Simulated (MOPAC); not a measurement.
Input file for MOPAC: PM3 on CF, 2S+1 = 2, a point of a bond scan (R = 1.722 Å).

```
PM3 1SCF PRECISE CHARGE=0 UHF MS=0.5 THREADS=1
CF

C     -0.00000000 1    -0.00000000 1    -0.76527781 1
F      0.00000000 1     0.00000000 1     0.95659727 1
```

The log:

```
*******************************************************************************
 **                                                                           **
 **                              MOPAC v23.2.5                                **
 **                                                                           **
 *******************************************************************************
 ** MOPAC's Digital Object Identifier: https://doi.org/10.5281/zenodo.6511958 **
 **                                                                           **
 ** Please cite the open-source release paper for use of this MOPAC version:  **
 ** J. E. Moussa and J. J. P. Stewart (2026)                                  **
 ** MOPAC: An open-source semiempirical molecular orbital program             **
 ** J. Open Source Softw., 11(119), 8025, https://doi.org/10.21105/joss.08025 **
 *******************************************************************************

                              PM3 CALCULATION RESULTS

 *******************************************************************************
 *  PM3        - The PM3 Hamiltonian to be used
 *  UHF        - UNRESTRICTED HARTREE-FOCK CALCULATION
 *
 *
 *
 *                 CHARGE ON SYSTEM = 0
 *
 *
 *
 *  MS=        - IN MECI, MAGNETIC COMPONENT OF SPIN =  0.5
 *  PRECISE    - TIGHTER CRITERIA TO BE USED
 *  1SCF       - DO 1 SCF AND THEN STOP
 *  THREADS=1  - MULTI-THREADING NOT USED
 *  T=         - A TIME OF 172800.0 SECONDS REQUESTED
 *  DUMP=N     - RESTART FILE WRITTEN EVERY 7200.0 SECONDS REQUESTED
 *******************************************************************************
PM3 1SCF PRECISE CHARGE=0 UHF MS=0.5 THREADS=1
 CF

   ATOM   CHEMICAL          X               Y               Z
  NUMBER   SYMBOL      (ANGSTROMS)     (ANGSTROMS)     (ANGSTROMS)

     1       C         -0.00000000  *  -0.00000000  *  -0.76527781  *
     2       F          0.00000000  *   0.00000000  *   0.95659727  *



          CARTESIAN COORDINATES

    NO.       ATOM           X           Y           Z

     1         C         -0.0000     -0.0000     -0.7653
     2         F          0.0000      0.0000      0.9566

  C: (PM3): J. J. P. STEWART, J. COMP. CHEM. 10, 209 (1989).
  F: (PM3): J. J. P. STEWART, J. COMP. CHEM. 10, 209 (1989).

           Empirical Formula: C F  =     2 atoms



      MOLECULAR POINT GROUP   :   C*v


          UHF CALCULATION, NO. OF ALPHA ELECTRONS =    6
                           NO. OF BETA  ELECTRONS =    5

 -------------------------------------------------------------------------------
 PM3 1SCF PRECISE CHARGE=0 UHF MS=0.5 THREADS=1
 CF



     1SCF WAS SPECIFIED, SO BFGS WAS NOT USED
     SCF FIELD WAS ACHIEVED


                              PM3 CALCULATION
                                                       MOPAC v23.2.5 Linux




          FINAL HEAT OF FORMATION =        127.76310 KCAL/MOL =     534.56079 KJ/MOL


          COSMO AREA              =         64.00 SQUARE ANGSTROMS
          COSMO VOLUME            =         45.65 CUBIC ANGSTROMS

          IONIZATION POTENTIAL    =         10.402366 EV
          ALPHA SOMO LUMO (EV)    =        -10.402 -2.329
          BETA  SOMO LUMO (EV)    =        -12.989 -1.363
          NO. OF ALPHA ELECTRONS  =          6
          NO. OF BETA  ELECTRONS  =          5
          MOLECULAR WEIGHT        =         31.0094         POINT GROUP:  C*v

          MOLECULAR DIMENSIONS (Angstroms)

            Atom       Atom       Distance
            F     2    C     1     1.72188
            F     2    C     1     0.00000
            C     1    F     2     0.00000


          SCF CALCULATIONS        =          1





   ATOM   CHEMICAL          X               Y               Z
  NUMBER   SYMBOL      (ANGSTROMS)     (ANGSTROMS)     (ANGSTROMS)

     1       C         -0.00000000  *  -0.00000000  *  -0.76527781  *
     2       F          0.00000000  *   0.00000000  *   0.95659727  *

                             CARTESIAN COORDINATES

   1    C       -0.000000000    -0.000000000    -0.765277810
   2    F        0.000000000     0.000000000     0.956597270


           Empirical Formula: C F  =     2 atoms



      MOLECULAR POINT GROUP   :   C*v


          ALPHA EIGENVALUES
 -22.64731 -17.95166 -14.66391 -14.42847 -13.41230 -10.40237  -2.32873   0.26208


           BETA EIGENVALUES
 -21.25091 -17.48243 -14.48913 -14.48730 -12.98908  -1.36325   0.33360   0.89231


              NET ATOMIC CHARGES AND DIPOLE CONTRIBUTIONS

  ATOM NO.   TYPE          CHARGE      No. of ELECS.   s-Pop       p-Pop
    1          C           0.346308        3.6537     1.95934     1.69436
    2          F          -0.346308        7.3463     1.93951     5.40680
 DIPOLE           X         Y         Z       TOTAL
 POINT-CHG.     0.000     0.000    -2.864     2.864
 HYBRID        -0.000     0.000     0.707     0.707
 SUM           -0.000     0.000    -2.157     2.157


          ATOMIC ORBITAL ELECTRON POPULATIONS

     Atom    s        px        py        pz
    1  C   1.95934   1.01145   0.04333   0.63958
    2  F   1.93951   1.98855   1.95667   1.46158


                    (SZ)    =    0.500000
                    (S**2)  =    0.765117


          ATOMIC ORBITAL SPIN POPULATIONS

    Atom   Total    s     px     py     pz
         Atomic
    1  C  1.1032 -0.003  0.989  0.007  0.110
    2  F -0.1032 -0.006  0.011 -0.007 -0.101

 **********************
 *                    *
 * JOB ENDED NORMALLY *
 *                    *
 **********************




 == MOPAC DONE ==
```

The run finished.

Cost: roughly 0.020 core-seconds.
